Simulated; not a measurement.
# SiClO (sextet): one geometry, many settings

What do other methods and options give for SiClO (sextet) at this geometry, and how long do they take?

Program: an electronic-structure code, Gaussian basis. Level of theory: the settings change from run to run. These are calculated values, not measurements.

34 further runs of the same task are left out: 8 for a known fault of the program, 1 for a mislabelled method, 9 that didn't finish, 16 set aside as unsound or not needed.

**1. The system**

The geometry is a PBE0/def2-TZVP stationary point (not a proven minimum) of the parent state, kept for this charge and spin.

3 atoms, charge 0, spin multiplicity 6.

Atoms are counted from 1 here; the program's logs count them from 0.

Bond lengths: Cl1–Si3 2.238 Å, O2–Si3 1.908 Å. Angles: Cl1–Si3–O2 65.5°.

**2. HF/cc-pVDZ**

in.yaml

```yaml
crystal:
  periodic: [false, false, false]
  atoms:
    - {symbol: Cl, position_ang: [0.000000, -0.104654, 1.131961]}
    - {symbol: O, position_ang: [0.000000, 1.273898, -0.660805]}
    - {symbol: Si, position_ang: [0.000000, -0.593591, -1.052463]}
basis:
  gaussian: {orbitals: cc-pVDZ}
magnetization: {spin_polarized: false, initial_magnetization: 5}
hamiltonian: {xc: hf}
scf: {lower_state_search: off}
output: {orbitals: {seedname: orbitals}}
```

On the command line:

```bash
> dft run in.yaml --threads 1 --pin off --events-out ev --progress --plain --max-ram 2393MiB
```

Standard output:

```text
Functional definition: HF
  name "HF"
  cite "Fock, Z. Phys. 61, 126 (1930) doi:10.1007/BF01340294"
  parent pbe
  exchange = exact_x
  correlation = 0
these checks for a lower state are left out or cut short: stability, starts, cluster_reference, orbital_swaps, neighbouring_geometries, increment
510 factors; integrals over basis functions are off by at most 9.7e-4 eV
mean field evaluation 1: about -22391.3668 eV, gradient 1.9e1 eV
mean field evaluation 2: about -22391.4477 eV, gradient 1.9e1 eV
mean field evaluation 4: about -22395.1777 eV, gradient 9.7e0 eV
mean field evaluation 8: about -22396.2889 eV, gradient 1.5e0 eV
mean field evaluation 16: about -22396.3534 eV, gradient 2.0e-3 eV
mean field -22396.35343183 eV, -823.0508078262 hartree, gradient 1.9e-6 eV, S^2 8.750000; 0 other end points of the search recorded, 0 dependent functions left out
reference -22396.35343183 eV, -823.0508078262 hartree; 22, 17 occupied and 28, 33 virtual orbitals, 510 factors
Total energy: -22396.35343183 eV, -823.0508078262 hartree
Checks for a lower state left out: stability, starts, cluster_reference, orbital_swaps, neighbouring_geometries, increment
```

Run time: 0.72 s. Hardware: 1 thread of Arm Neoverse N1, shared host.

**3. HF/cc-pVDZ**

Changes to in.yaml since step 2:

```diff
@@ -10,3 +10,2 @@
 hamiltonian: {xc: hf}
-scf: {lower_state_search: off}
 output: {orbitals: {seedname: orbitals}}
```

Launched as before.

Standard output:

```text
Functional definition: HF
  name "HF"
  cite "Fock, Z. Phys. 61, 126 (1930) doi:10.1007/BF01340294"
  parent pbe
  exchange = exact_x
  correlation = 0
510 factors; integrals over basis functions are off by at most 9.7e-4 eV
mean field evaluation 1: about -22391.3668 eV, gradient 1.9e1 eV
mean field evaluation 2: about -22391.4477 eV, gradient 1.9e1 eV
mean field evaluation 4: about -22395.1777 eV, gradient 9.7e0 eV
mean field evaluation 8: about -22396.2889 eV, gradient 1.5e0 eV
mean field evaluation 16: about -22396.3534 eV, gradient 2.0e-3 eV
mean field evaluation 32: about -22396.0385 eV, gradient 1.4e0 eV
mean field evaluation 64: about -22394.4570 eV, gradient 5.9e0 eV
mean field evaluation 96: about -22387.1414 eV, gradient 2.0e1 eV
mean field evaluation 128: about -22395.1379 eV, gradient 6.6e-2 eV
mean field evaluation 160: about -22396.3527 eV, gradient 1.5e-1 eV
mean field -22396.35343183 eV, -823.0508078262 hartree, gradient 2.0e-5 eV, S^2 8.750000; 0 other end points of the search recorded, 0 dependent functions left out
reference -22396.35343183 eV, -823.0508078262 hartree; 22, 17 occupied and 28, 33 virtual orbitals, 510 factors
Total energy: -22396.35343183 eV, -823.0508078262 hartree
```

Run time: 2.4 s. Hardware: 1 thread of Arm Neoverse N1, shared host.

**4. HF/cc-pVDZ**

Changes to in.yaml since step 3:

```diff
@@ -8,4 +8,5 @@
   gaussian: {orbitals: cc-pVDZ}
-magnetization: {spin_polarized: false, initial_magnetization: 5}
+magnetization: {spin_polarized: true, initial_magnetization: 5}
 hamiltonian: {xc: hf}
+scf: {lower_state_search: off}
 output: {orbitals: {seedname: orbitals}}
```

Launched as before.

Standard output:

```text
Functional definition: HF
  name "HF"
  cite "Fock, Z. Phys. 61, 126 (1930) doi:10.1007/BF01340294"
  parent pbe
  exchange = exact_x
  correlation = 0
these checks for a lower state are left out or cut short: stability, starts, cluster_reference, orbital_swaps, neighbouring_geometries, increment
510 factors; integrals over basis functions are off by at most 9.7e-4 eV
mean field evaluation 1: about -22393.0389 eV, gradient 1.2e1 eV
mean field evaluation 2: about -22393.1342 eV, gradient 1.2e1 eV
mean field evaluation 4: about -22395.8695 eV, gradient 4.4e0 eV
mean field evaluation 8: about -22396.6466 eV, gradient 4.6e-1 eV
mean field evaluation 16: about -22396.6774 eV, gradient 4.1e-4 eV
mean field -22396.67744748 eV, -823.0627151817 hartree, gradient 8.0e-6 eV, S^2 8.774097; 0 other end points of the search recorded, 0 dependent functions left out
reference -22396.67744748 eV, -823.0627151817 hartree; 22, 17 occupied and 28, 33 virtual orbitals, 510 factors
Total energy: -22396.67744748 eV, -823.0627151817 hartree
Checks for a lower state left out: stability, starts, cluster_reference, orbital_swaps, neighbouring_geometries, increment
```

It took 0.88 s on 1 thread of Arm Neoverse N1, shared host.

From the report: ⟨S²⟩ of the determinant 8.774 (pure sextet: 8.75).

**5. MP2 on ROHF/cc-pVDZ**

in.yaml

```yaml
crystal:
  periodic: [false, false, false]
  atoms:
    - {symbol: Cl, position_ang: [0.000000, -0.104654, 1.131961]}
    - {symbol: O, position_ang: [0.000000, 1.273898, -0.660805]}
    - {symbol: Si, position_ang: [0.000000, -0.593591, -1.052463]}
basis:
  gaussian: {orbitals: cc-pVDZ, fitting: {mean_field: def2-universal-jkfit}}
magnetization: {spin_polarized: false, initial_magnetization: 5}
correlation: {method: mp2, electrons: outside_noble_gas}
scf: {lower_state_search: off}
```

Launched as before.

Standard output:

```text
Functional definition: HF
  name "HF"
  cite "Fock, Z. Phys. 61, 126 (1930) doi:10.1007/BF01340294"
  parent pbe
  exchange = exact_x
  correlation = 0
these checks for a lower state are left out or cut short: stability, starts, cluster_reference, orbital_swaps, neighbouring_geometries, increment
333 factors; integrals over basis functions are off by at most 9.0e-2 eV
mean field evaluation 1: about -22391.4416 eV, gradient 1.9e1 eV
mean field evaluation 2: about -22391.3554 eV, gradient 3.5e1 eV
mean field evaluation 4: about -22395.8960 eV, gradient 9.0e0 eV
mean field evaluation 8: about -22396.3426 eV, gradient 6.1e-1 eV
mean field -22396.34965350 eV, -823.0506689750 hartree, gradient 2.9e-6 eV, S^2 8.750000; 0 other end points of the search recorded, 0 dependent functions left out
11 core orbitals not correlated: weight in the atoms' cores, before any rotation towards them, 1.000 or more for the frozen orbitals, at most 0.000 for the correlated occupied ones
reference -22396.34965350 eV, -823.0506689750 hartree; 11, 6 occupied and 28, 33 virtual orbitals, 333 factors
second order -8.16928545 eV of doubles, -0.20277792 eV of singles
Total energy: -22404.72171687 eV, -823.3583366291 hartree
Checks for a lower state left out: stability, starts, cluster_reference, orbital_swaps, neighbouring_geometries, increment
```

Wall time 0.52 s (1 thread of Arm Neoverse N1, shared host).

**6. CCSDT on UHF/STO-3G**

in.yaml

```yaml
crystal:
  periodic: [false, false, false]
  atoms:
    - {symbol: Cl, position_ang: [0.000000, -0.104654, 1.131961]}
    - {symbol: O, position_ang: [0.000000, 1.273898, -0.660805]}
    - {symbol: Si, position_ang: [0.000000, -0.593591, -1.052463]}
basis:
  gaussian: {orbitals: STO-3G}
magnetization: {spin_polarized: true, initial_magnetization: 5}
correlation: {method: ccsdt, electrons: all}
output: {forces: true}
```

Launched as before.

Standard output:

```text
Functional definition: HF
  name "HF"
  cite "Fock, Z. Phys. 61, 126 (1930) doi:10.1007/BF01340294"
  parent pbe
  exchange = exact_x
  correlation = 0
396 factors; integrals over basis functions are off by at most 3.9e-8 eV
mean field evaluation 1: about -22139.4644 eV, gradient 1.5e1 eV
mean field evaluation 2: about -22139.5753 eV, gradient 1.5e1 eV
mean field evaluation 4: about -22143.4792 eV, gradient 3.5e0 eV
mean field evaluation 8: about -22144.2608 eV, gradient 3.0e-1 eV
mean field evaluation 16: about -22139.4607 eV, gradient 1.5e1 eV
mean field evaluation 32: about -22141.5346 eV, gradient 2.4e0 eV
mean field evaluation 64: about -22142.9969 eV, gradient 5.8e-1 eV
mean field evaluation 96: about -22140.8959 eV, gradient 1.0e-1 eV
mean field evaluation 128: about -22140.9198 eV, gradient 2.9e-2 eV
mean field evaluation 160: about -22142.1328 eV, gradient 4.5e-4 eV
mean field evaluation 192: about -22144.1778 eV, gradient 1.0e0 eV
mean field evaluation 224: about -22140.7780 eV, gradient 6.6e-2 eV
mean field -22144.26940867 eV, -813.7868908439 hartree, gradient 1.9e-6 eV, S^2 8.752986; 9 other end points of the search recorded, 0 dependent functions left out
determinant -22144.26940867 eV, -813.7868908439 hartree, with singles and doubles -22145.06776565 eV, -813.8162299217 hartree
determinant -22143.02584753 eV, -813.7411908146 hartree, with singles and doubles -22143.74836075 eV, -813.7677426857 hartree
determinant -22142.13276571 eV, -813.7083706633 hartree, with singles and doubles -22142.78722215 eV, -813.7324214937 hartree
determinant -22141.20346886 eV, -813.6742196340 hartree, with singles and doubles -22142.12671477 eV, -813.7081482953 hartree
determinant -22140.91981593 eV, -813.6637955810 hartree, with singles and doubles -22141.81508326 eV, -813.6966960485 hartree
determinant -22140.89413974 eV, -813.6628519983 hartree, with singles and doubles -22141.37456924 eV, -813.6805074570 hartree
reference -22144.26940867 eV, -813.7868908439 hartree; 22, 17 occupied and 1, 6 virtual orbitals, 396 factors
second order -0.45832033 eV of doubles, -0.00000000 eV of singles
cycle   1  -0.56684889 eV  change   -1.1e-1 eV  update   5.6e-2
cycle   2  -0.69900824 eV  change   -1.3e-1 eV  update   3.7e-2
cycle   3  -0.78976819 eV  change   -9.1e-2 eV  update   2.8e-2
cycle   4  -0.84125560 eV  change   -5.1e-2 eV  update   1.8e-2
cycle   5  -0.87717801 eV  change   -3.6e-2 eV  update   1.0e-2
cycle   6  -0.89472434 eV  change   -1.8e-2 eV  update   5.6e-3
cycle   7  -0.89112792 eV  change    3.6e-3 eV  update   2.3e-3
cycle   8  -0.89269668 eV  change   -1.6e-3 eV  update   1.2e-3
cycle   9  -0.89449769 eV  change   -1.8e-3 eV  update   7.9e-4
cycle  10  -0.89371504 eV  change    7.8e-4 eV  update   4.9e-4
cycle  11  -0.89397569 eV  change   -2.6e-4 eV  update   2.9e-4
cycle  12  -0.89394264 eV  change    3.3e-5 eV  update   1.6e-4
cycle  13  -0.89402759 eV  change   -8.5e-5 eV  update   9.7e-5
cycle  14  -0.89408835 eV  change   -6.1e-5 eV  update   5.4e-5
cycle  15  -0.89404204 eV  change    4.6e-5 eV  update   3.3e-5
cycle  16  -0.89401221 eV  change    3.0e-5 eV  update   1.7e-5
cycle  17  -0.89401189 eV  change    3.1e-7 eV  update   9.0e-6
cycle  18  -0.89401377 eV  change   -1.9e-6 eV  update   4.1e-6
cycle  19  -0.89401681 eV  change   -3.0e-6 eV  update   2.2e-6
cycle  20  -0.89401695 eV  change   -1.4e-7 eV  update   1.3e-6
cycle  21  -0.89401580 eV  change    1.2e-6 eV  update   7.2e-7
cycle  22  -0.89401530 eV  change    5.0e-7 eV  update   4.1e-7
the calculation of the forces begins
Total energy: -22145.16342398 eV, -813.8197453003 hartree
Atom 0 at     0.000000    -0.104654     1.131961 Å, force    -0.000000     0.430127     1.778259 eV/Å
Atom 1 at     0.000000     1.273898    -0.660805 Å, force     0.000000     3.127520     0.693467 eV/Å
Atom 2 at     0.000000    -0.593591    -1.052463 Å, force    -0.000000    -3.557647    -2.471726 eV/Å
Dipole moment:    -0.000000     0.039120    -0.735479 e Å
```

Run time: 33 s. Hardware: 1 thread of Arm Neoverse N1, shared host.

From the report: ⟨S²⟩ of the determinant 8.753 (pure sextet: 8.75); correlation -0.8940 eV; T1 0.021; largest double amplitude 0.10.

**7. MP2 on UHF/cc-pVDZ**

Changes to in.yaml since step 6:

```diff
@@ -7,5 +7,4 @@
 basis:
-  gaussian: {orbitals: STO-3G}
+  gaussian: {orbitals: cc-pVDZ}
 magnetization: {spin_polarized: true, initial_magnetization: 5}
-correlation: {method: ccsdt, electrons: all}
-output: {forces: true}
+correlation: {method: mp2, electrons: all}
```

Same command.

Standard output:

```text
Functional definition: HF
  name "HF"
  cite "Fock, Z. Phys. 61, 126 (1930) doi:10.1007/BF01340294"
  parent pbe
  exchange = exact_x
  correlation = 0
510 factors; integrals over basis functions are off by at most 9.7e-4 eV
mean field evaluation 1: about -22393.0389 eV, gradient 1.2e1 eV
mean field evaluation 2: about -22393.1342 eV, gradient 1.2e1 eV
mean field evaluation 4: about -22395.8695 eV, gradient 4.4e0 eV
mean field evaluation 8: about -22396.6466 eV, gradient 4.6e-1 eV
mean field evaluation 16: about -22396.6774 eV, gradient 4.1e-4 eV
mean field evaluation 32: about -22395.8885 eV, gradient 6.3e0 eV
mean field evaluation 64: about -22395.5976 eV, gradient 9.9e-1 eV
mean field -22396.67744748 eV, -823.0627151817 hartree, gradient 8.0e-6 eV, S^2 8.774097; 6 other end points of the search recorded, 0 dependent functions left out
reference -22396.67744748 eV, -823.0627151817 hartree; 22, 17 occupied and 28, 33 virtual orbitals, 510 factors
second order -8.48001259 eV of doubles, -0.00000000 eV of singles
Total energy: -22405.15746007 eV, -823.3743498964 hartree
```

Run time: 3.6 s. Hardware: 1 thread of Arm Neoverse N1, shared host.

From the report: ⟨S²⟩ of the determinant 8.774 (pure sextet: 8.75).

(Part 1 of 2 ends here.)
